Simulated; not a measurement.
# CHSi (doublet): wave-function methods side by side at distance C2–H3 = 0.851 Å, 6-31G, part 2 of 2

Gaussian basis; 6-31G, core rule «outside noble gas», up to 6 orbitals frozen.

## Step 13: CASSCF and MRCISD+Q, 9 electrons in 9 orbitals

in.yaml reads:

```yaml
crystal:
  periodic: [false, false, false]
  atoms:
    - {symbol: Si, position_ang: [0.000000, 0.000000, 1.405301]}
    - {symbol: C, position_ang: [0.000000, 0.000000, -0.277150]}
    - {symbol: H, position_ang: [0.000000, 0.000000, -1.128150]}
basis:
  gaussian: {orbitals: 6-31G}
magnetization: {spin_polarized: false, initial_magnetization: 1}
correlation: {method: fic_mrcisd_q, electrons: outside_noble_gas, active_space: {window: {electrons: 9, orbitals: 9}, shells: [{species: C, l: s, shell: 2}, {species: C, l: p, shell: 2}, {species: H, l: s, shell: 1}, {species: Si, l: s, shell: 3}, {species: Si, l: p, shell: 3}]}}
```

Command:

```bash
$ dft run in.yaml --threads 1 --pin off --events-out ev --progress --plain --max-ram 2393MiB
```

Output, shortened:

```text
Functional definition: HF
  name "HF"
  cite "Fock, Z. Phys. 61, 126 (1930) doi:10.1007/BF01340294"
  parent pbe
[...]
494 factors; integrals over basis functions are off by at most 5.4e-8 eV
[...]
mean field -8901.86340781 eV, -327.1374463374 hartree, gradient 4.2e-6 eV, S^2 0.750000; 5 other end points of the search recorded, 0 dependent functions left out
reference -8901.86340781 eV, -327.1374463374 hartree; 11, 10 occupied and 13, 14 virtual orbitals, 494 factors
state -8904.60591127 eV, -327.2382314806 hartree
contracted CI cycle   1: correlation 0.00000000 eV, 0.0000000000 hartree, residual 7.38e0 eV
contracted CI cycle   2: correlation -1.00945550 eV, -0.0370968055 hartree, residual 1.75e0 eV
contracted CI cycle   3: correlation -1.06089133 eV, -0.0389870373 hartree, residual 4.20e-1 eV
contracted CI cycle   4: correlation -1.06385647 eV, -0.0390960042 hartree, residual 1.08e-1 eV
contracted CI cycle   5: correlation -1.06406092 eV, -0.0391035175 hartree, residual 2.78e-2 eV
contracted CI cycle   6: correlation -1.06407468 eV, -0.0391040231 hartree, residual 7.58e-3 eV
contracted CI cycle   7: correlation -1.06407567 eV, -0.0391040596 hartree, residual 2.00e-3 eV
contracted CI cycle   8: correlation -1.06407574 eV, -0.0391040622 hartree, residual 5.54e-4 eV
state -8904.60591127 eV, -327.2382314806 hartree; corrected -8905.69611265 eV, -327.2782956423 hartree
Total energy: -8905.69611265 eV, -327.2782956423 hartree
Checks for a lower state left out: starts, orbital_swaps
```

Wall time 4.6 s (1 thread of Arm Neoverse V1, shared host); peak memory 0.32 GiB.

From the report: 3,960 determinants; active occupations 1.99, 1.98, 1.96, 1.91, 0.98, 0.10, 0.04, 0.03, 0.01.

## Step 14: CASSCF and NEVPT2, 9 electrons in 9 orbitals

in.yaml reads:

```yaml
crystal:
  periodic: [false, false, false]
  atoms:
    - {symbol: Si, position_ang: [0.000000, 0.000000, 1.405301]}
    - {symbol: C, position_ang: [0.000000, 0.000000, -0.277150]}
    - {symbol: H, position_ang: [0.000000, 0.000000, -1.128150]}
basis:
  gaussian: {orbitals: 6-31G}
magnetization: {spin_polarized: false, initial_magnetization: 1}
correlation: {method: sc_nevpt2, electrons: outside_noble_gas, active_space: {window: {electrons: 9, orbitals: 9}, shells: [{species: C, l: s, shell: 2}, {species: C, l: p, shell: 2}, {species: H, l: s, shell: 1}, {species: Si, l: s, shell: 3}, {species: Si, l: p, shell: 3}]}}
```

Launched as before.

Output:

```text
Functional definition: HF
  name "HF"
  cite "Fock, Z. Phys. 61, 126 (1930) doi:10.1007/BF01340294"
  parent pbe
  exchange = exact_x
  correlation = 0
494 factors; integrals over basis functions are off by at most 5.4e-8 eV
mean field evaluation 1: about -8900.6589 eV, gradient 1.8e1 eV
mean field evaluation 2: about -8900.6614 eV, gradient 1.8e1 eV
mean field evaluation 4: about -8901.8148 eV, gradient 2.3e0 eV
mean field evaluation 8: about -8901.8630 eV, gradient 1.1e-1 eV
mean field evaluation 16: about -8899.6586 eV, gradient 1.2e-3 eV
mean field evaluation 32: about -8899.7488 eV, gradient 1.3e0 eV
mean field -8901.86340781 eV, -327.1374463374 hartree, gradient 4.2e-6 eV, S^2 0.750000; 5 other end points of the search recorded, 0 dependent functions left out
reference -8901.86340781 eV, -327.1374463374 hartree; 11, 10 occupied and 13, 14 virtual orbitals, 494 factors
state -8904.60591127 eV, -327.2382314806 hartree
state -8904.60591127 eV, -327.2382314806 hartree; corrected -8905.39677494 eV, -327.2672951842 hartree
Total energy: -8905.39677494 eV, -327.2672951842 hartree
Checks for a lower state left out: starts, orbital_swaps
```

Run time: 3.2 s. Hardware: 1 thread of Arm Neoverse V1, shared host.

From the report: 3,960 determinants; active occupations 1.99, 1.98, 1.96, 1.91, 0.98, 0.10, 0.04, 0.03, 0.01.

## Step 15: Full CI

in.yaml reads:

```yaml
crystal:
  periodic: [false, false, false]
  atoms:
    - {symbol: Si, position_ang: [0.000000, 0.000000, 1.405301]}
    - {symbol: C, position_ang: [0.000000, 0.000000, -0.277150]}
    - {symbol: H, position_ang: [0.000000, 0.000000, -1.128150]}
basis:
  gaussian: {orbitals: 6-31G}
magnetization: {spin_polarized: false, initial_magnetization: 1}
correlation: {method: fci, electrons: outside_noble_gas}
```

The command is unchanged.

Output, shortened:

```text
Functional definition: HF
  name "HF"
  cite "Fock, Z. Phys. 61, 126 (1930) doi:10.1007/BF01340294"
  parent pbe
[...]
494 factors; integrals over basis functions are off by at most 5.4e-8 eV
[...]
mean field -8901.86340781 eV, -327.1374463374 hartree, gradient 4.2e-6 eV, S^2 0.750000; 5 other end points of the search recorded, 0 dependent functions left out
[...]
determinant -8901.86340781 eV, -327.1374463374 hartree, with singles and doubles -8905.53835066 eV, -327.2724979961 hartree
determinant -8899.65864782 eV, -327.0564229020 hartree, with singles and doubles -8904.53747593 eV, -327.2357165283 hartree
6 core orbitals not correlated: weight in the atoms' cores, before any rotation towards them, 1.000 or more for the frozen orbitals, at most 0.000 for the correlated occupied ones
reference -8901.86340781 eV, -327.1374463374 hartree; 5, 4 occupied and 13, 14 virtual orbitals, 494 factors
state -8905.71250824 eV, -327.2788981690 hartree
Total energy: -8905.71250824 eV, -327.2788981690 hartree
```

Run time: 98 s. Hardware: 1 thread of Arm Neoverse V1, shared host; peak memory 0.86 GiB.

From the report: 6,554,240 determinants, symmetry B2.

## Step 16: Natural occupations

Natural occupations of the FCI state about the gap (report; correlated orbitals 1 to 10): 1.980, 1.972, 1.938, 1.887, 0.977, 0.112, 0.052, 0.033, 0.013, 0.009. The count of effectively unpaired electrons, Σ n²(2 − n)², is 1.12; a single determinant of this spin has 1.

## Step 17: The ladder

The yardstick is full CI for this spin, exact in this basis with these frozen cores. Rows without a time come out of other runs: HF, MP2 and CCSD of CCSD(T), CCSDT of CCSDT(Q), CASSCF and MRCISD of the multireference runs.

Differences are taken before rounding.

```csv
method,energy from the lowest RHF (meV),from FCI (meV),time
RHF,0.0,+3849.2,
UHF,-249.0,+3600.1,
RMP2,-3150.0,+699.1,
UMP2,-2720.3,+1128.8,
CISD,-3448.9,+400.3,0.72 s
RCCSD,-3676.6,+172.5,
UCCSD,-3697.5,+151.6,
RCCSD(T),-3805.9,+43.2,0.81 s
UCCSD(T),-3801.9,+47.3,1.5 s
BCCD(T),-3803.7,+45.4,0.96 s
RCCSDT,-3831.1,+18.1,
UCCSDT,-3833.0,+16.2,
CISDTQ,-3829.4,+19.8,7 s
RCCSDT(Q),-3846.8,+2.4,3.9 s
UCCSDT(Q),-3847.9,+1.3,4.6 s
RCCSDTQ,-3847.4,+1.8,38 s
CASSCF pair,-778.4,+3070.8,
MRCISD pair,-3566.1,+283.1,
MRCISD+Q pair,-3777.9,+71.3,0.9 s
CASSCF valence,-2742.6,+1106.6,
NEVPT2 valence,-3533.4,+315.7,3.2 s
MRCISD valence,-3806.6,+42.5,
MRCISD+Q valence,-3832.8,+16.4,4.6 s
FCI,-3849.2,0,98 s
```

Among the levels timed on like hardware and quicker than the yardstick, those that no quicker one beats, quickest first: CISD (0.72 s, +400.3 meV); RCCSD(T) (0.81 s, +43.2 meV); RCCSDT(Q) (3.9 s, +2.4 meV); UCCSDT(Q) (4.6 s, +1.3 meV).

Not comparable, so not listed: CASSCF and NEVPT2, 3 electrons in 3 orbitals (they don't share determinant, frozen orbitals or solution with the rows shown, or repeat one).

## Step 18: Outcome

The summary covers parts 1 to 2.

| quantity | value |
| --- | --- |
| FCI below the RHF energy | -3.8492 eV |
| RMP2 from FCI | +699.1 meV |
| UMP2 from FCI | +1128.8 meV |
| RCCSD from FCI | +172.5 meV |
| RCCSD(T) from FCI | +43.2 meV |
| UCCSD(T) from FCI | +47.3 meV |
| RCCSDT(Q) from FCI | +2.4 meV |
| UCCSDT(Q) from FCI | +1.3 meV |
| MRCISD+Q pair from FCI | +71.3 meV |
| NEVPT2 valence from FCI | +315.7 meV |
| MRCISD+Q valence from FCI | +16.4 meV |
| levels within 1 kcal/mol (43 meV) | RCCSD(T), RCCSDT, UCCSDT, CISDTQ, RCCSDT(Q), UCCSDT(Q), RCCSDTQ, MRCISD valence, MRCISD+Q valence |
| T1 diagnostic | 0.025 |
| effectively unpaired electrons | 1.12 |

RCCSD(T) lands +43.2 meV from the yardstick (1.1 % of the correlation energy). One determinant dominates. Of the multireference levels listed MRCISD+Q valence comes nearest in total energy (+16.4 meV), which doesn't show that its space is the better one. These misses are within one basis, not against nature; the frozen cores of restricted and unrestricted runs differ, which can shift their rows.

UCCSDT(Q) reaches 1.3 meV from the reference in 4.6 s, where FCI took 98 s; the quickest level in the cost chart, CISD, takes 0.72 s and misses by 400.3 meV.
